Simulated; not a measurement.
# BH3Cl (doublet): one geometry, many settings at distance Cl1–H2 along a hydrogen transfer = 1.559 Å

Aim: run BH3Cl (doublet) at one geometry under a spread of methods and options, and see what each costs and gives.

Computed with an electronic-structure code, Gaussian basis. Level: the settings change from run to run.

12 further runs of the same task are left out: 5 for a known fault of the program, 1 for a mislabelled method, 6 that didn't finish.

### Step 1. The system

The geometry derives from fragments relaxed apart (PBE0/def2-TZVP) and kept rigid, so it is no stationary point. A hydrogen atom is moved between rigid fragments.

5 atoms, charge 0, spin multiplicity 2.

Atoms are counted from 1 here; the program's logs count them from 0.

Bond lengths: Cl1–H2 1.559 Å, B3–H4 1.191 Å, B3–H5 1.191 Å. Angles: H4–B3–H5 129.4°.

### Step 2. CASSCF(5,3)/cc-pVDZ

in.yaml

```yaml
crystal:
  periodic: [false, false, false]
  atoms:
    - {symbol: Cl, position_ang: [-0.859981, 0.000000, 0.000000]}
    - {symbol: H, position_ang: [0.699019, 0.000000, 0.000000]}
    - {symbol: B, position_ang: [2.242019, 0.000000, 0.000000]}
    - {symbol: H, position_ang: [2.751092, 0.000000, 1.077008]}
    - {symbol: H, position_ang: [2.751092, 0.000000, -1.077008]}
basis:
  gaussian: {orbitals: cc-pVDZ}
magnetization: {spin_polarized: false, initial_magnetization: 1}
correlation: {active_space: {window: {electrons: 5, orbitals: 3}}}
output: {forces: true}
```

Command:

```
> dft run in.yaml --threads 1 --pin off --events-out ev --progress --plain --max-ram 2393MiB
```

Standard output:

```text
Functional definition: HF
  name "HF"
  cite "Fock, Z. Phys. 61, 126 (1930) doi:10.1007/BF01340294"
  parent pbe
  exchange = exact_x
  correlation = 0
456 factors; integrals over basis functions are off by at most 1.7e-3 eV
mean field evaluation 1: about -13218.6469 eV, gradient 1.5e1 eV
mean field evaluation 2: about -13218.6676 eV, gradient 1.5e1 eV
mean field evaluation 4: about -13219.9011 eV, gradient 1.6e0 eV
mean field evaluation 8: about -13219.9202 eV, gradient 6.4e-4 eV
mean field evaluation 16: about -13217.6464 eV, gradient 1.7e0 eV
mean field evaluation 32: about -13219.9180 eV, gradient 6.7e-1 eV
mean field -13219.92021107 eV, -485.8231069732 hartree, gradient 3.0e-6 eV, S^2 0.750000; 4 other end points of the search recorded, 0 dependent functions left out
reference -13219.92021107 eV, -485.8231069732 hartree; 13, 12 occupied and 34, 35 virtual orbitals, 456 factors
state -13219.92021107 eV, -485.8231069732 hartree
the calculation of the forces begins
Total energy: -13219.92021107 eV, -485.8231069732 hartree
Atom 0 at    -0.859981     0.000000     0.000000 Å, force     1.090050    -0.000000     0.000000 eV/Å
Atom 1 at     0.699019     0.000000     0.000000 Å, force    -0.469015     0.000000    -0.000000 eV/Å
Atom 2 at     2.242019     0.000000     0.000000 Å, force    -0.395145    -0.000000     0.000000 eV/Å
Atom 3 at     2.751092     0.000000     1.077008 Å, force    -0.112945     0.000000    -0.024563 eV/Å
Atom 4 at     2.751092     0.000000    -1.077008 Å, force    -0.112945     0.000000     0.024563 eV/Å
Dipole moment:     0.795931    -0.000000     0.000000 e Å
```

It took 2.5 s on 1 thread of Intel Xeon Platinum 8375C at 2.90GHz, shared host.

From the report: 3 determinants; active occupations 2.00, 2.00, 1.00. With so small a space the active step adds no correlation: the energy is the mean field's.

### Step 3. NEVPT2(1,3)/STO-3G

Changes to in.yaml since step 2:

```diff
@@ -9,5 +9,4 @@
 basis:
-  gaussian: {orbitals: cc-pVDZ}
+  gaussian: {orbitals: STO-3G}
 magnetization: {spin_polarized: false, initial_magnetization: 1}
-correlation: {active_space: {window: {electrons: 5, orbitals: 3}}}
-output: {forces: true}
+correlation: {method: sc_nevpt2, electrons: valence, active_space: {window: {electrons: 1, orbitals: 3}, states: [{multiplicity: 2, weights: [0.5, 1, 0.5]}], root: 0}}
```

Same command.

Standard output, cut to the lines that bear on the results:

```text
Functional definition: HF
  name "HF"
  cite "Fock, Z. Phys. 61, 126 (1930) doi:10.1007/BF01340294"
  parent pbe
[...]
264 factors; integrals over basis functions are off by at most 2.9e-8 eV
[...]
mean field -13076.39597628 eV, -480.5486886287 hartree, gradient 1.8e-6 eV, S^2 0.750000; 1 other end points of the search recorded, 0 dependent functions left out
reference -13076.39597628 eV, -480.5486886287 hartree; 13, 12 occupied and 4, 5 virtual orbitals, 264 factors
state -13076.23756292 eV, -480.5428670453 hartree
state -13073.12724160 eV, -480.4285648448 hartree
state -13062.74694528 eV, -480.0470959910 hartree
state -13076.23756292 eV, -480.5428670453 hartree; corrected -13077.45672202 eV, -480.5876703158 hartree
state -13073.12724160 eV, -480.4285648448 hartree; corrected -13074.51505711 eV, -480.4795661242 hartree
state -13062.74694528 eV, -480.0470959910 hartree; corrected -13064.71086779 eV, -480.1192688121 hartree
Total energy: -13077.45672202 eV, -480.5876703158 hartree
```

It took 0.27 s on 1 thread of Intel Xeon Platinum 8375C at 2.90GHz, shared host.

From the report: 2 determinants; active occupations (of the averaged states) 0.50, 0.25, 0.25.

### Step 4. NEVPT2(5,3)/cc-pVDZ

Changes to in.yaml since step 3:

```diff
@@ -9,4 +9,4 @@
 basis:
-  gaussian: {orbitals: STO-3G}
+  gaussian: {orbitals: cc-pVDZ, fitting: {mean_field: def2-universal-jkfit}}
 magnetization: {spin_polarized: false, initial_magnetization: 1}
-correlation: {method: sc_nevpt2, electrons: valence, active_space: {window: {electrons: 1, orbitals: 3}, states: [{multiplicity: 2, weights: [0.5, 1, 0.5]}], root: 0}}
+correlation: {method: sc_nevpt2, electrons: outside_noble_gas, active_space: {window: {electrons: 5, orbitals: 3}}}
```

The command is unchanged.

Standard output, cut to the lines that bear on the results:

```text
Functional definition: HF
  name "HF"
  cite "Fock, Z. Phys. 61, 126 (1930) doi:10.1007/BF01340294"
  parent pbe
[...]
257 factors; integrals over basis functions are off by at most 2.6e-1 eV
[...]
mean field -13219.91977179 eV, -485.8230908299 hartree, gradient 1.2e-6 eV, S^2 0.750000; 4 other end points of the search recorded, 0 dependent functions left out
reference -13219.91977179 eV, -485.8230908299 hartree; 13, 12 occupied and 34, 35 virtual orbitals, 257 factors
state -13219.91977179 eV, -485.8230908299 hartree
state -13219.91977179 eV, -485.8230908299 hartree; corrected -13226.02872435 eV, -486.0475906958 hartree
WARN: 2 active orbitals are nearly empty or full. The corrections depend on them more than the energy does, and are more stable in an active space without them
Total energy: -13226.02872435 eV, -486.0475906958 hartree
```

It took 1.3 s on 1 thread of Intel Xeon Platinum 8375C at 2.90GHz, shared host.

From the report: 1 determinant; active occupations 2.00, 2.00, 1.00. The report marks this result as in doubt.

### Step 5. NEVPT2(7,4)/STO-3G

Changes to in.yaml since step 4:

```diff
@@ -9,4 +9,4 @@
 basis:
-  gaussian: {orbitals: cc-pVDZ, fitting: {mean_field: def2-universal-jkfit}}
+  gaussian: {orbitals: STO-3G}
 magnetization: {spin_polarized: false, initial_magnetization: 1}
-correlation: {method: sc_nevpt2, electrons: outside_noble_gas, active_space: {window: {electrons: 5, orbitals: 3}}}
+correlation: {method: sc_nevpt2, electrons: outside_noble_gas, active_space: {window: {electrons: 7, orbitals: 4}}}
```

Same command.

Standard output:

```text
Functional definition: HF
  name "HF"
  cite "Fock, Z. Phys. 61, 126 (1930) doi:10.1007/BF01340294"
  parent pbe
  exchange = exact_x
  correlation = 0
193 factors; integrals over basis functions are off by at most 3.1e-5 eV
mean field evaluation 1: about -13074.1902 eV, gradient 1.5e1 eV
mean field evaluation 2: about -13074.2093 eV, gradient 1.5e1 eV
mean field evaluation 4: about -13076.3880 eV, gradient 1.0e0 eV
mean field evaluation 8: about -13076.3959 eV, gradient 8.8e-4 eV
mean field evaluation 16: about -13074.1906 eV, gradient 1.5e1 eV
mean field -13076.39587644 eV, -480.5486849597 hartree, gradient 1.8e-6 eV, S^2 0.750000; 1 other end points of the search recorded, 0 dependent functions left out
reference -13076.39587644 eV, -480.5486849597 hartree; 13, 12 occupied and 4, 5 virtual orbitals, 193 factors
state -13076.39587644 eV, -480.5486849597 hartree
state -13076.39587644 eV, -480.5486849597 hartree; corrected -13077.66845414 eV, -480.5954513275 hartree
WARN: 3 active orbitals are nearly empty or full. The corrections depend on them more than the energy does, and are more stable in an active space without them
Total energy: -13077.66845414 eV, -480.5954513275 hartree
```

It took 0.21 s on 1 thread of Intel Xeon Platinum 8375C at 2.90GHz, shared host.

From the report: 2 determinants; active occupations 2.00, 2.00, 2.00, 1.00. The report marks this result as in doubt.

### Step 6. HF/def2-SVP

Changes to in.yaml since step 5:

```diff
@@ -9,4 +9,5 @@
 basis:
-  gaussian: {orbitals: STO-3G}
-magnetization: {spin_polarized: false, initial_magnetization: 1}
-correlation: {method: sc_nevpt2, electrons: outside_noble_gas, active_space: {window: {electrons: 7, orbitals: 4}}}
+  gaussian: {orbitals: def2-SVP}
+magnetization: {spin_polarized: true, initial_magnetization: 1}
+hamiltonian: {xc: hf}
+output: {forces: true, orbitals: {seedname: orbitals}}
```

Same command.

Standard output, cut to the lines that bear on the results:

```text
Functional definition: HF
  name "HF"
  cite "Fock, Z. Phys. 61, 126 (1930) doi:10.1007/BF01340294"
  parent pbe
[...]
463 factors; integrals over basis functions are off by at most 1.4e-3 eV
[...]
mean field -13215.41728818 eV, -485.6576276091 hartree, gradient 1.1e-5 eV, S^2 0.785371; 1 other end points of the search recorded, 0 dependent functions left out
[...]
reference -13215.41728818 eV, -485.6576276091 hartree; 13, 12 occupied and 34, 35 virtual orbitals, 463 factors
Total energy: -13215.41728818 eV, -485.6576276091 hartree
Atom 0 at    -0.859981     0.000000     0.000000 Å, force     0.577649    -0.000000     0.000000 eV/Å
Atom 1 at     0.699019     0.000000     0.000000 Å, force     0.346074     0.000000    -0.000000 eV/Å
Atom 2 at     2.242019     0.000000     0.000000 Å, force    -0.846006     0.000000     0.000000 eV/Å
Atom 3 at     2.751092     0.000000     1.077008 Å, force    -0.038859    -0.000000    -0.040817 eV/Å
Atom 4 at     2.751092     0.000000    -1.077008 Å, force    -0.038859     0.000000     0.040817 eV/Å
Dipole moment:     0.655586    -0.000000     0.000000 e Å
```

It took 0.63 s on 1 thread of Intel Xeon Platinum 8375C at 2.90GHz, shared host.

From the report: ⟨S²⟩ of the determinant 0.785 (pure doublet: 0.75).

### Step 7. HF/cc-pVDZ

Changes to in.yaml since step 6:

```diff
@@ -9,3 +9,3 @@
 basis:
-  gaussian: {orbitals: def2-SVP}
+  gaussian: {orbitals: cc-pVDZ}
 magnetization: {spin_polarized: true, initial_magnetization: 1}
```

Same command.

Standard output, cut to the lines that bear on the results:

```text
Functional definition: HF
  name "HF"
  cite "Fock, Z. Phys. 61, 126 (1930) doi:10.1007/BF01340294"
  parent pbe
[...]
456 factors; integrals over basis functions are off by at most 1.7e-3 eV
[...]
mean field -13220.15406656 eV, -485.8317010039 hartree, gradient 6.5e-5 eV, S^2 0.784285; 0 other end points of the search recorded, 0 dependent functions left out
[...]
reference -13220.15406656 eV, -485.8317010039 hartree; 13, 12 occupied and 34, 35 virtual orbitals, 456 factors
Total energy: -13220.15406656 eV, -485.8317010039 hartree
Atom 0 at    -0.859981     0.000000     0.000000 Å, force     0.550311    -0.000000    -0.000000 eV/Å
Atom 1 at     0.699019     0.000000     0.000000 Å, force     0.245916     0.000000     0.000000 eV/Å
Atom 2 at     2.242019     0.000000     0.000000 Å, force    -0.663574    -0.000000    -0.000000 eV/Å
Atom 3 at     2.751092     0.000000     1.077008 Å, force    -0.066326     0.000000    -0.035337 eV/Å
Atom 4 at     2.751092     0.000000    -1.077008 Å, force    -0.066326     0.000000     0.035337 eV/Å
Dipole moment:     0.704044     0.000000    -0.000000 e Å
```

Run time: 0.57 s. Hardware: 1 thread of Intel Xeon Platinum 8375C at 2.90GHz, shared host.

From the report: ⟨S²⟩ of the determinant 0.784 (pure doublet: 0.75).

### Step 8. CCSD(T)/cc-pVDZ

Changes to in.yaml since step 7:

```diff
@@ -11,3 +11,4 @@
 magnetization: {spin_polarized: true, initial_magnetization: 1}
-hamiltonian: {xc: hf}
-output: {forces: true, orbitals: {seedname: orbitals}}
+hamiltonian: {xc: {name: B3LYP}}
+correlation: {method: ccsd_t, electrons: outside_noble_gas}
+scf: {omitted_lower_state_checks: [cluster_reference]}
```

Same command.

Standard output, cut to the lines that bear on the results:

```text
Functional definition: B3LYP
  name "B3LYP"
  cite "Stephens, Devlin, Chabalowski & Frisch, J. Phys. Chem. 98, 11623 (1994) doi:10.1021/j100096a001"
  cite "Becke, Phys. Rev. A 38, 3098 (1988) doi:10.1103/PhysRevA.38.3098"
  cite "Lee, Yang & Parr, Phys. Rev. B 37, 785 (1988) doi:10.1103/PhysRevB.37.785"
  cite "Vosko, Wilk & Nusair, Can. J. Phys. 58, 1200 (1980) doi:10.1139/p80-159"
[...]
456 factors; integrals over basis functions are off by at most 1.7e-3 eV
[...]
mean field -13245.65432350 eV, -486.7688181616 hartree, gradient 2.3e-6 eV, S^2 0.755102; 0 other end points of the search recorded, 0 dependent functions left out
6 core orbitals not correlated: weight in the atoms' cores, before any rotation towards them, 1.000 or more for the frozen orbitals, at most 0.000 for the correlated occupied ones
reference -13219.84495150 eV, -485.8203412350 hartree; 7, 6 occupied and 34, 35 virtual orbitals, 456 factors
second order -6.24771936 eV of doubles, -0.16759720 eV of singles
cycle   1  -7.02476079 eV  change   -6.1e-1 eV  update   5.6e-2
[...]
cycle  10  -7.25388895 eV  change    6.5e-6 eV  update   1.0e-5
perturbative correction -0.14105414 eV, -0.0051836439 hartree
Total energy: -13227.23989459 eV, -486.0921003809 hartree
Checks for a lower state left out: cluster_reference
```

Run time: 2.3 s. Hardware: 1 thread of Intel Xeon Platinum 8375C at 2.90GHz, shared host.

From the report: ⟨S²⟩ of the determinant 0.755 (pure doublet: 0.75); correlation -7.3949 eV; T1 0.011; largest double amplitude 0.05. The orbitals are Kohn-Sham ones, so correlation energy and T1 don't compare with those on Hartree-Fock orbitals.

### Step 9. CCSD(T) on UHF/cc-pVDZ

Changes to in.yaml since step 8:

```diff
@@ -11,4 +11,2 @@
 magnetization: {spin_polarized: true, initial_magnetization: 1}
-hamiltonian: {xc: {name: B3LYP}}
-correlation: {method: ccsd_t, electrons: outside_noble_gas}
-scf: {omitted_lower_state_checks: [cluster_reference]}
+correlation: {method: ccsd_t, electrons: valence, diis_vectors: 4}
```

The command is unchanged.

Standard output, cut to the lines that bear on the results:

```text
Functional definition: HF
  name "HF"
  cite "Fock, Z. Phys. 61, 126 (1930) doi:10.1007/BF01340294"
  parent pbe
[...]
456 factors; integrals over basis functions are off by at most 1.7e-3 eV
[...]
mean field -13220.15406656 eV, -485.8317010039 hartree, gradient 2.2e-6 eV, S^2 0.784286; 2 other end points of the search recorded, 0 dependent functions left out
determinant -13220.15406656 eV, -485.8317010039 hartree, with singles and doubles -13227.17310033 eV, -486.0896457370 hartree
determinant -13217.77855579 eV, -485.7444025930 hartree, with singles and doubles -13224.78582110 eV, -486.0019148438 hartree
determinant -13217.76053798 eV, -485.7437404508 hartree, with singles and doubles -13224.76828418 eV, -486.0012703739 hartree
6 core orbitals not correlated: weight in the atoms' cores, before any rotation towards them, 1.000 or more for the frozen orbitals, at most 0.000 for the correlated occupied ones
reference -13220.15406656 eV, -485.8317010039 hartree; 7, 6 occupied and 34, 35 virtual orbitals, 456 factors
second order -5.99638419 eV of doubles, -0.00000000 eV of singles
cycle   1  -7.01910409 eV  change   -7.0e-5 eV  update   3.9e-4
[...]
cycle   6  -7.01917278 eV  change   -9.5e-6 eV  update   4.0e-6
perturbative correction -0.12968094 eV, -0.0047656867 hartree
Total energy: -13227.30292028 eV, -486.0944165325 hartree
```

Wall time 3.3 s (1 thread of Intel Xeon Platinum 8375C at 2.90GHz, shared host).

From the report: ⟨S²⟩ of the determinant 0.784 (pure doublet: 0.75); correlation -7.1489 eV; T1 0.013; largest double amplitude 0.05.

### Step 10. All runs side by side

Where basis and cores are those of an earlier UCCSDT(Q)/cc-pVDZ run (-13227.3360 eV), and the state is the same kind, the miss against it is given. † marks a result that the program doubts.

```csv
level,correlated,functions,energy (eV),from UCCSDT(Q) (meV),time
"CASSCF(5,3)/cc-pVDZ",,47,-13219.9202,7415.8,2.5 s
"NEVPT2(1,3)/STO-3G (lowest root of an average)",valence,17,-13077.4567,,0.27 s
"NEVPT2(5,3)/cc-pVDZ †",outside noble gas,47,-13226.0287,1307.3,1.3 s
"NEVPT2(7,4)/STO-3G †",outside noble gas,17,-13077.6685,,0.21 s
HF/def2-SVP,,47,-13215.4173,,0.63 s
HF/cc-pVDZ,,47,-13220.1541,7181.9,0.57 s
CCSD(T)/cc-pVDZ (on B3LYP orbitals),outside noble gas,47,-13227.2399,96.1,2.3 s
CCSD(T) on UHF/cc-pVDZ,valence,47,-13227.3029,33.1,3.3 s
```

### Step 11. Summary of results

| quantity | value |
| --- | --- |
| runs | 8 |
| quickest | NEVPT2(7,4)/STO-3G †, 0.21 s |
| slowest | CCSD(T) on UHF/cc-pVDZ, 3.3 s |

Total energies in different bases, with other cores or another treatment of relativity can't be set against each other. CCSD(T) on UHF/cc-pVDZ took 16 times as long as NEVPT2(7,4)/STO-3G †; the jobs differ in more than the method. Among the correlated runs with a miss given, it spans +33 to +1307 meV. Hartree-Fock, CASSCF and CASCI lack dynamic correlation by design. Cores frozen from Kohn-Sham orbitals shift the total energy.
